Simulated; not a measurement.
With plane-wave PAW HSE06, SrO in the rock salt structure (Fm-3m) relaxes to a = 5.153 Å. Sr has 6 nearest neighbours from 2.58 Å (octahedral); O has 6 nearest neighbours from 2.58 Å (octahedral).

The Kohn–Sham gap is 4.79 eV (indirect). The valence maximum lies at Γ and the conduction minimum at X (3 equivalent valleys). Gap from HSE06 with spin–orbit coupling: 4.77 eV (at the special points and the edges found without it).

An equation-of-state fit gives a bulk modulus of 92.5 GPa. Bader charges are Sr +1.54, O -1.54 e.

Measured, for comparison: a (Å) 5.160 [room temperature; 300 K; as given in Juan A. Santana, Jaron T. Krogel, Paul R. C. Kent et al., The Journal of Chemical Physics (2016), arXiv:1608.06321] against 5.153; B₀ (GPa) 91.0 [room temperature; 300 K; as given in Juan A. Santana, Jaron T. Krogel, Paul R. C. Kent et al., The Journal of Chemical Physics (2016), arXiv:1608.06321] against 92.5. The calculation is for a static lattice.

Symmetry was held in the HSE06 relaxation. The hybrid was solved on a coarse mesh, the path and, where they were found, the r²SCAN edge points; its band edges are the extreme levels among these. Scalar-relativistic: spin–orbit coupling is off unless named, which matters more the heavier the elements.

Potentials: the later of the program's two PAW sets.
